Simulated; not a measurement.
# AlH3 (singlet): one geometry, many settings at distance Al1–H3 = 2.544 Å

What do other methods and options give for AlH3 (singlet) at this geometry, and how long do they take?

Method: the settings change from run to run; program: unnamed code, Gaussian basis.

21 further runs of the same task are left out: 9 for a known fault of the program, 9 that didn't finish, 3 set aside as unsound or not needed.

### 1 What is computed

The geometry derives from a PBE0/def2-TZVP stationary point (not a proven minimum). One bond is set to the value named and the two fragments are kept rigid.

4 atoms, charge 0, spin multiplicity 1.

Atoms are counted from 1 here; the program's logs count them from 0.

Bond lengths: Al1–H2 1.586 Å, Al1–H4 1.586 Å. Angles: H2–Al1–H4 120.0°.

### 2 MP2 on UHF/cc-pVDZ

The input, in.yaml:

```yaml
crystal:
  periodic: [false, false, false]
  atoms:
    - {symbol: Al, position_ang: [0.016357, -0.027720, 0.000057]}
    - {symbol: H, position_ang: [1.602133, -0.012669, -0.000026]}
    - {symbol: H, position_ang: [-1.276496, 2.163272, -0.004419]}
    - {symbol: H, position_ang: [-0.763496, -1.408565, 0.002930]}
basis:
  gaussian: {orbitals: cc-pVDZ}
magnetization: {spin_polarized: true, initial_magnetization: 0}
correlation: {method: mp2, electrons: outside_noble_gas}
```

On the command line:

```
$ dft run in.yaml --threads 1 --pin off --events-out ev --progress --plain --max-ram 2393MiB
```

Log:

```text
Functional definition: HF
  name "HF"
  cite "Fock, Z. Phys. 61, 126 (1930) doi:10.1007/BF01340294"
  parent pbe
  exchange = exact_x
  correlation = 0
308 factors; integrals over basis functions are off by at most 1.1e-3 eV
mean field evaluation 1: about -6626.5147 eV, gradient 6.7e0 eV
mean field evaluation 2: about -6626.5151 eV, gradient 6.7e0 eV
mean field evaluation 4: about -6627.1539 eV, gradient 3.7e-1 eV
mean field evaluation 8: about -6627.1560 eV, gradient 2.4e-5 eV
mean field evaluation 16: about -6627.3225 eV, gradient 4.5e-3 eV
mean field evaluation 32: about -6624.8105 eV, gradient 1.7e-1 eV
mean field evaluation 64: about -6627.3225 eV, gradient 1.8e-1 eV
mean field -6627.32251354 eV, -243.5496102121 hartree, gradient 6.6e-6 eV, S^2 0.429001; 6 other end points of the search recorded, 0 dependent functions left out
5 core orbitals not correlated: weight in the atoms' cores, before any rotation towards them, 1.000 or more for the frozen orbitals, at most 0.000 for the correlated occupied ones
reference -6627.32251354 eV, -243.5496102121 hartree; 3, 3 occupied and 25, 25 virtual orbitals, 308 factors
second order -1.81717183 eV of doubles, -0.00000000 eV of singles
Total energy: -6629.13968537 eV, -243.6163900450 hartree
```

Run time: 0.27 s. Hardware: 1 thread of Arm Neoverse V2, shared host.

From the report: ⟨S²⟩ of the determinant 0.429 (pure singlet: 0.00).

### 3 NEVPT2(6,7)/cc-pVDZ

in.yaml: that of step 2 with these lines changed.

```diff
@@ -9,3 +9,3 @@
   gaussian: {orbitals: cc-pVDZ}
-magnetization: {spin_polarized: true, initial_magnetization: 0}
-correlation: {method: mp2, electrons: outside_noble_gas}
+correlation: {method: sc_nevpt2, electrons: valence, active_space: {window: {electrons: 6, orbitals: 7}, states: [{multiplicity: 1, weights: [1, 0.5]}]}}
+output: {forces: true}
```

Launched as before.

Log (excerpt; [...] marks lines left out):

```text
Functional definition: HF
  name "HF"
  cite "Fock, Z. Phys. 61, 126 (1930) doi:10.1007/BF01340294"
  parent pbe
[...]
591 factors; integrals over basis functions are off by at most 2.5e-7 eV
[...]
mean field -6627.15599801 eV, -243.5434908790 hartree, gradient 7.9e-7 eV, S^2 0.000000; 0 other end points of the search recorded, 0 dependent functions left out; unrestricted orbitals would lower it
reference -6627.15599801 eV, -243.5434908790 hartree; 8, 8 occupied and 25, 25 virtual orbitals, 591 factors
state -6628.91699771 eV, -243.6082064244 hartree
state -6625.73569981 eV, -243.4912958832 hartree
state -6628.91699771 eV, -243.6082064244 hartree; corrected -6629.81827041 eV, -243.6413275852 hartree
state -6625.73569981 eV, -243.4912958832 hartree; corrected -6626.64493831 eV, -243.5247097816 hartree
[...]
Total energy: -6628.76049304 eV, -243.6024549840 hartree
Atom 0 at     0.016357    -0.027720     0.000057 Å, force    -0.485287     0.822414    -0.001680 eV/Å
Atom 1 at     1.602133    -0.012669    -0.000026 Å, force     0.128424     0.380469    -0.000789 eV/Å
Atom 2 at    -1.276496     2.163272    -0.004419 Å, force     0.752001    -1.274412     0.002603 eV/Å
Atom 3 at    -0.763496    -1.408565     0.002930 Å, force    -0.395138     0.071529    -0.000135 eV/Å
Dipole moment:     0.018555    -0.031445     0.000064 e Å
```

It took 1.5 s on 1 thread of Arm Neoverse V2, shared host.

From the report: 321 determinants; active occupations (of the averaged states) 1.97, 1.96, 1.52, 0.34, 0.16, 0.03, 0.02.

### 4 CCSDT on RHF/6-31G

The input, in.yaml:

```yaml
crystal:
  periodic: [false, false, false]
  atoms:
    - {symbol: Al, position_ang: [0.016357, -0.027720, 0.000057]}
    - {symbol: H, position_ang: [1.602133, -0.012669, -0.000026]}
    - {symbol: H, position_ang: [-1.276496, 2.163272, -0.004419]}
    - {symbol: H, position_ang: [-0.763496, -1.408565, 0.002930]}
basis:
  gaussian: {orbitals: 6-31G}
magnetization: {spin_polarized: false}
correlation: {method: ccsdt, electrons: valence}
accuracy: high
scf: {omitted_lower_state_checks: [cluster_reference]}
```

Launched as before.

Log (excerpt; [...] marks lines left out):

```text
Functional definition: HF
  name "HF"
  cite "Fock, Z. Phys. 61, 126 (1930) doi:10.1007/BF01340294"
  parent pbe
[...]
412 factors; integrals over basis functions are off by at most 3.2e-9 eV
[...]
mean field -6626.05719510 eV, -243.5031106171 hartree, gradient 5.6e-9 eV, S^2 0.000000; 0 other end points of the search recorded, 0 dependent functions left out; unrestricted orbitals would lower it
5 core orbitals not correlated: weight in the atoms' cores, before any rotation towards them, 1.000 or more for the frozen orbitals, at most 0.000 for the correlated occupied ones
reference -6626.05719510 eV, -243.5031106171 hartree; 3, 3 occupied and 11, 11 virtual orbitals, 412 factors
second order -1.36671848 eV of doubles, -0.00000000 eV of singles
cycle   1  -1.79603527 eV  change   -4.3e-1 eV  update   8.3e-2
[...]
cycle  22  -2.19990217 eV  change   3.3e-10 eV  update  2.0e-10
Total energy: -6628.25709727 eV, -243.5839555307 hartree
Checks for a lower state left out: cluster_reference
```

It took 0.36 s on 1 thread of Arm Neoverse V2, shared host.

From the report: correlation -2.1999 eV; T1 0.025; largest double amplitude 0.27.

### 5 CCSDT(Q) on RHF/def2-SVPD

in.yaml: that of step 4 with these lines changed.

```diff
@@ -8,6 +8,5 @@
 basis:
-  gaussian: {orbitals: 6-31G}
+  gaussian: {orbitals: def2-SVPD}
 magnetization: {spin_polarized: false}
-correlation: {method: ccsdt, electrons: valence}
-accuracy: high
+correlation: {method: ccsdt_q, electrons: valence}
 scf: {omitted_lower_state_checks: [cluster_reference]}
```

Same command.

Log (excerpt; [...] marks lines left out):

```text
Functional definition: HF
  name "HF"
  cite "Fock, Z. Phys. 61, 126 (1930) doi:10.1007/BF01340294"
  parent pbe
[...]
764 factors; integrals over basis functions are off by at most 2.2e-7 eV
[...]
mean field -6625.10172745 eV, -243.4679978287 hartree, gradient 8.1e-7 eV, S^2 0.000000; 0 other end points of the search recorded, 0 dependent functions left out; unrestricted orbitals would lower it
5 core orbitals not correlated: weight in the atoms' cores, before any rotation towards them, 1.000 or more for the frozen orbitals, at most 0.000 for the correlated occupied ones
reference -6625.10172745 eV, -243.4679978287 hartree; 3, 3 occupied and 40, 40 virtual orbitals, 764 factors
second order -2.30801044 eV of doubles, -0.00000000 eV of singles
cycle   1  -2.84801519 eV  change   -5.4e-1 eV  update   7.9e-2
[...]
cycle  14  -3.25713681 eV  change    4.7e-7 eV  update   2.6e-7
perturbative correction -0.00257232 eV, -0.0000945311 hartree
Total energy: -6628.36143659 eV, -243.5877899300 hartree
Checks for a lower state left out: cluster_reference
```

It took 3 s on 1 thread of Arm Neoverse V2, shared host.

From the report: correlation -3.2597 eV; T1 0.024; largest double amplitude 0.17.

### 6 MP2 on UHF/6-31G*

in.yaml: that of step 5 with these lines changed.

```diff
@@ -8,5 +8,5 @@
 basis:
-  gaussian: {orbitals: def2-SVPD}
-magnetization: {spin_polarized: false}
-correlation: {method: ccsdt_q, electrons: valence}
-scf: {omitted_lower_state_checks: [cluster_reference]}
+  gaussian: {orbitals: "6-31G*"}
+magnetization: {spin_polarized: true, initial_magnetization: 0}
+correlation: {method: mp2, electrons: outside_noble_gas}
+accuracy: high
```

The command is unchanged.

Log:

```text
Functional definition: HF
  name "HF"
  cite "Fock, Z. Phys. 61, 126 (1930) doi:10.1007/BF01340294"
  parent pbe
  exchange = exact_x
  correlation = 0
467 factors; integrals over basis functions are off by at most 3.2e-9 eV
mean field evaluation 1: about -6626.0437 eV, gradient 6.5e0 eV
mean field evaluation 2: about -6626.0460 eV, gradient 6.5e0 eV
mean field evaluation 4: about -6626.6562 eV, gradient 3.8e-1 eV
mean field evaluation 8: about -6626.6583 eV, gradient 5.4e-5 eV
mean field evaluation 16: about -6626.6583 eV, gradient 1.7e-7 eV
mean field evaluation 32: about -6624.1447 eV, gradient 9.5e0 eV
mean field -6626.84359654 eV, -243.5320103368 hartree, gradient 8.0e-9 eV, S^2 0.441803; 3 other end points of the search recorded, 0 dependent functions left out
5 core orbitals not correlated: weight in the atoms' cores, before any rotation towards them, 1.000 or more for the frozen orbitals, at most 0.000 for the correlated occupied ones
reference -6626.84359654 eV, -243.5320103368 hartree; 3, 3 occupied and 17, 17 virtual orbitals, 467 factors
second order -1.28756974 eV of doubles, -0.00000000 eV of singles
Total energy: -6628.13116628 eV, -243.5793276522 hartree
```

Run time: 0.24 s. Hardware: 1 thread of Arm Neoverse V2, shared host.

From the report: ⟨S²⟩ of the determinant 0.442 (pure singlet: 0.00).

### 7 NEVPT4(SD)(2,2)/cc-pVDZ

in.yaml: that of step 6 with these lines changed.

```diff
@@ -8,5 +8,3 @@
 basis:
-  gaussian: {orbitals: "6-31G*"}
-magnetization: {spin_polarized: true, initial_magnetization: 0}
-correlation: {method: mp2, electrons: outside_noble_gas}
-accuracy: high
+  gaussian: {orbitals: cc-pVDZ}
+correlation: {method: fic_nevpt4_sd, electrons: outside_noble_gas, active_space: {window: {electrons: 2, orbitals: 2}, states: [{multiplicity: 1, weights: [1, 0.5, 1]}, {multiplicity: 3, weights: [1]}]}}
```

Launched as before.

Log (excerpt; [...] marks lines left out):

```text
Functional definition: HF
  name "HF"
  cite "Fock, Z. Phys. 61, 126 (1930) doi:10.1007/BF01340294"
  parent pbe
[...]
591 factors; integrals over basis functions are off by at most 2.5e-7 eV
[...]
mean field -6627.15599801 eV, -243.5434908790 hartree, gradient 7.9e-7 eV, S^2 0.000000; 0 other end points of the search recorded, 0 dependent functions left out; unrestricted orbitals would lower it
reference -6627.15599801 eV, -243.5434908790 hartree; 8, 8 occupied and 25, 25 virtual orbitals, 591 factors
state -6627.86057388 eV, -243.5693835647 hartree
state -6620.52545508 eV, -243.2998229210 hartree
state -6615.56966767 eV, -243.1177010927 hartree
state -6627.86057388 eV, -243.5693835647 hartree; corrected -6630.23202854 eV, -243.6565329161 hartree
state -6620.52545508 eV, -243.2998229210 hartree; corrected -6624.24127326 eV, -243.4363767205 hartree
state -6615.56966767 eV, -243.1177010927 hartree; corrected -6619.91334056 eV, -243.2773281270 hartree
state -6625.48138387 eV, -243.4819499445 hartree
state -6625.48138387 eV, -243.4819499445 hartree; corrected -6627.83310331 eV, -243.5683740400 hartree
Total energy: -6625.74260258 eV, -243.4915495552 hartree
```

It took 0.69 s on 1 thread of Arm Neoverse V2, shared host.

From the report: 4 determinants; active occupations (of the averaged states) 1.09, 0.91.

### 8 HF/6-31++G**

The input, in.yaml:

```yaml
crystal:
  periodic: [false, false, false]
  atoms:
    - {symbol: Al, position_ang: [0.016357, -0.027720, 0.000057]}
    - {symbol: H, position_ang: [1.602133, -0.012669, -0.000026]}
    - {symbol: H, position_ang: [-1.276496, 2.163272, -0.004419]}
    - {symbol: H, position_ang: [-0.763496, -1.408565, 0.002930]}
basis:
  gaussian: {orbitals: "6-31++G**", fitting: {mean_field: def2-universal-jkfit}}
magnetization: {spin_polarized: true, initial_magnetization: 0}
hamiltonian: {xc: hf}
output: {orbitals: {seedname: orbitals}}
```

Launched as before.

Log:

```text
Functional definition: HF
  name "HF"
  cite "Fock, Z. Phys. 61, 126 (1930) doi:10.1007/BF01340294"
  parent pbe
  exchange = exact_x
  correlation = 0
182 factors; integrals over basis functions are off by at most 4.3e-1 eV
mean field evaluation 1: about -6626.1736 eV, gradient 6.6e0 eV
mean field evaluation 2: about -6626.7508 eV, gradient 1.7e0 eV
mean field evaluation 4: about -6626.7952 eV, gradient 3.9e-2 eV
mean field evaluation 8: about -6626.6460 eV, gradient 2.9e0 eV
mean field evaluation 16: about -6626.9576 eV, gradient 1.4e-5 eV
mean field -6626.95758861 eV, -243.5361994683 hartree, gradient 1.4e-5 eV, S^2 0.427228; 1 other end points of the search recorded, 0 dependent functions left out
reference -6626.95758861 eV, -243.5361994683 hartree; 8, 8 occupied and 33, 33 virtual orbitals, 182 factors
Total energy: -6626.95758861 eV, -243.5361994683 hartree
```

Wall time 0.12 s (1 thread of Arm Neoverse V2, shared host).

From the report: ⟨S²⟩ of the determinant 0.427 (pure singlet: 0.00).

### 9 CCSDT(Q)/B/STO-3G

in.yaml: that of step 8 with these lines changed.

```diff
@@ -8,5 +8,6 @@
 basis:
-  gaussian: {orbitals: "6-31++G**", fitting: {mean_field: def2-universal-jkfit}}
+  gaussian: {orbitals: STO-3G}
 magnetization: {spin_polarized: true, initial_magnetization: 0}
-hamiltonian: {xc: hf}
-output: {orbitals: {seedname: orbitals}}
+hamiltonian: {xc: {name: B3LYP}}
+correlation: {method: ccsdt_q_b, electrons: valence}
+output: {forces: true}
```

Launched as before.

Log (excerpt; [...] marks lines left out):

```text
Functional definition: B3LYP
  name "B3LYP"
  cite "Stephens, Devlin, Chabalowski & Frisch, J. Phys. Chem. 98, 11623 (1994) doi:10.1021/j100096a001"
  cite "Becke, Phys. Rev. A 38, 3098 (1988) doi:10.1103/PhysRevA.38.3098"
  cite "Lee, Yang & Parr, Phys. Rev. B 37, 785 (1988) doi:10.1103/PhysRevB.37.785"
  cite "Vosko, Wilk & Nusair, Can. J. Phys. 58, 1200 (1980) doi:10.1139/p80-159"
[...]
181 factors; integrals over basis functions are off by at most 2.8e-8 eV
[...]
mean field -6561.22525755 eV, -241.1205808569 hartree, gradient 1.5e-6 eV, S^2 0.174245; 5 other end points of the search recorded, 0 dependent functions left out
5 core orbitals not correlated: weight in the atoms' cores, before any rotation towards them, 0.999 or more for the frozen orbitals, at most 0.000 for the correlated occupied ones
reference -6545.02961944 eV, -240.5254021340 hartree; 3, 3 occupied and 4, 4 virtual orbitals, 181 factors
second order -1.39326315 eV of doubles, -0.16984969 eV of singles
cycle   1  -1.87875445 eV  change   -5.5e-1 eV  update   8.9e-2
[...]
cycle  22  -2.67698712 eV  change    3.5e-7 eV  update   3.2e-8
perturbative correction -0.00042322 eV, -0.0000155530 hartree
WARN: these amplitudes may be one of several solutions (largest doubles amplitude 0.42, level shift 3.11 eV)
[...]
Total energy: -6547.70702978 eV, -240.6237951490 hartree
Atom 0 at     0.016357    -0.027720     0.000057 Å, force    -1.028159     1.742416    -0.003560 eV/Å
Atom 1 at     1.602133    -0.012669    -0.000026 Å, force    -1.351738    -0.142833     0.000339 eV/Å
Atom 2 at    -1.276496     2.163272    -0.004419 Å, force     1.601339    -2.713782     0.005544 eV/Å
Atom 3 at    -0.763496    -1.408565     0.002930 Å, force     0.778557     1.114199    -0.002323 eV/Å
Dipole moment:     0.004166    -0.007061     0.000014 e Å
```

Run time: 6 s. Hardware: 1 thread of Arm Neoverse V2, shared host.

From the report: ⟨S²⟩ of the determinant 0.174 (pure singlet: 0.00); correlation -2.6774 eV; T1 0.060; largest double amplitude 0.42. The orbitals are Kohn-Sham ones, so correlation energy and T1 don't compare with those on Hartree-Fock orbitals. The report flags that the cluster equations may have other roots.

### 10 CASSCF(14,9)/def2-mTZVP

The input, in.yaml:

```yaml
crystal:
  periodic: [false, false, false]
  atoms:
    - {symbol: Al, position_ang: [0.016357, -0.027720, 0.000057]}
    - {symbol: H, position_ang: [1.602133, -0.012669, -0.000026]}
    - {symbol: H, position_ang: [-1.276496, 2.163272, -0.004419]}
    - {symbol: H, position_ang: [-0.763496, -1.408565, 0.002930]}
basis:
  gaussian: {orbitals: def2-mTZVP, fitting: {mean_field: def2-universal-jkfit}}
correlation: {active_space: {window: {electrons: 14, orbitals: 9}}}
accuracy: high
```

Launched as before.

Log:

```text
Functional definition: HF
  name "HF"
  cite "Fock, Z. Phys. 61, 126 (1930) doi:10.1007/BF01340294"
  parent pbe
  exchange = exact_x
  correlation = 0
182 factors; integrals over basis functions are off by at most 1.1e0 eV
mean field evaluation 1: about -6626.4584 eV, gradient 9.7e0 eV
mean field evaluation 2: about -6627.0472 eV, gradient 2.5e0 eV
mean field evaluation 4: about -6627.0865 eV, gradient 1.1e-1 eV
mean field -6627.08654146 eV, -243.5409383981 hartree, gradient 6.1e-9 eV, S^2 0.000000; 0 other end points of the search recorded, 0 dependent functions left out
reference -6627.08654146 eV, -243.5409383981 hartree; 8, 8 occupied and 23, 23 virtual orbitals, 182 factors
state -6628.46131591 eV, -243.5914604274 hartree
Total energy: -6628.46131591 eV, -243.5914604274 hartree
```

Run time: 4 s. Hardware: 1 thread of Arm Neoverse V2, shared host.

From the report: 1,296 determinants; active occupations 2.00, 2.00, 2.00, 2.00, 2.00, 1.98, 1.85, 0.15, 0.02.

### 11 The runs in one table

Where basis and cores are those of an earlier FCI/cc-pVDZ run (-6630.2845 eV), and the state is the same kind, the miss against it is given. † marks a result that the program doubts.

| level | correlated | functions | energy (eV) | from FCI (meV) | time |
| --- | --- | --- | --- | --- | --- |
| MP2 on UHF/cc-pVDZ | outside noble gas | 33 | -6629.1397 | 1144.8 | 0.27 s |
| NEVPT2(6,7)/cc-pVDZ (mean of several states) | valence | 33 | -6628.7605 |  | 1.5 s |
| CCSDT on RHF/6-31G | valence | 19 | -6628.2571 |  | 0.36 s |
| CCSDT(Q) on RHF/def2-SVPD | valence | 48 | -6628.3614 |  | 3 s |
| MP2 on UHF/6-31G* | outside noble gas | 25 | -6628.1312 |  | 0.24 s |
| NEVPT4(SD)(2,2)/cc-pVDZ (mean of several states) | outside noble gas | 33 | -6625.7426 |  | 0.69 s |
| HF/6-31++G** |  | 41 | -6626.9576 |  | 0.12 s |
| CCSDT(Q)/B/STO-3G (on B3LYP orbitals) † | valence | 12 | -6547.7070 |  | 6 s |
| CASSCF(14,9)/def2-mTZVP |  | 31 | -6628.4613 |  | 4 s |

### 12 Summary of results

```
quantity                                         value
    runs                                             9
quickest                          HF/6-31++G**, 0.12 s
 slowest  CCSDT(Q)/B/STO-3G (on B3LYP orbitals) †, 6 s
```

In words: Total energies in different bases, with other cores or another treatment of relativity can't be set against each other. CCSDT(Q)/B/STO-3G (on B3LYP orbitals) † took 50 times as long as HF/6-31++G**; the jobs differ in more than the method.
